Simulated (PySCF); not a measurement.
Computed and published core binding energies of `FC(F)Cl`

The experiment to reproduce (core binding energies): C 1s of C2 297.70 eV [1]; C 1s of C2 297.70 eV [2]. Sources and the comparison follow the method.

Compound: CHClF2.
Geometry (PBE0-D3(BJ)/def2-SVP, Å), atoms numbered from 1 in this order:
```xyz
5
CHClF2 angstrom
F     -0.029   -1.345   -0.076
C     -0.017   -0.029    0.108
F      1.182    0.324    0.559
Cl    -0.343    0.793   -1.424
H     -0.793    0.258    0.833
```

Level of theory: PySCF 2.14.0, delta-SCF UKS SCAN, pcX-2 on the ionised atom, pcseg-1 elsewhere, spin-free X2C. Binding energies are ΔSCF values: E(core-ionised, relaxed orbitals) − E(ground state) at a fixed geometry, referred to the vacuum level.

```csv
atom,environment,level,this calculation (eV),reference (eV),difference (eV),source
C2,CHF2 carbon,C 1s,297.81,297.70,+0.11,[1]
C2,CHF2 carbon,C 1s,297.81,297.70,+0.11,[2]
```

[1] measured, gas; Wang, Chong, Molecules 2025, 30, 2887 (The role of exchange energy in modeling core-electron binding energies of strongly polar bonds) Note: vertical.
[2] measured, gas; Thomas, Saethre, Boerve, Bozek, Huttula, Kukk, J. Phys. Chem. A 2004, 108, 4983 (carbon 1s photoelectron spectroscopy of halomethanes) Note: vertical.

Q: How far is it from the measured entries?

A: The one measured value differs by +0.11 eV, too little evidence for a typical error. The calculation is vertical and has no vibrational structure, and measured positions depend on the energy calibration.

Q: What does the calculation give for the levels without a reference value here?

A: F1/F3 F 1s 694.39 eV; Cl4 Cl 1s 2829.67 eV; Cl4 Cl 2p3/2 207.07 eV.

Atoms equivalent by their bonding share one computed value, that of the first of them. The 2p values aren't plain energy differences: one relaxed spin-free 2p hole is combined with a matrix within the shell (ground-state 2p orbital-energy differences and spin–orbit coupling). 2p3/2, the mean of its two sublevels, lies a third of the splitting below the shell's mean and 2p1/2 two thirds above it; the statistical areas are 2:1. 2p1/2 minus 2p3/2 (ligand field included): Cl 1.65 eV. Geometry: PBE0-D3(BJ)/def2-SVP; no solvent, vibrations or thermal averaging.

Hardware: an Arm Neoverse V1 with one thread, no GPU, on a shared host. Cost: 9.0 s.
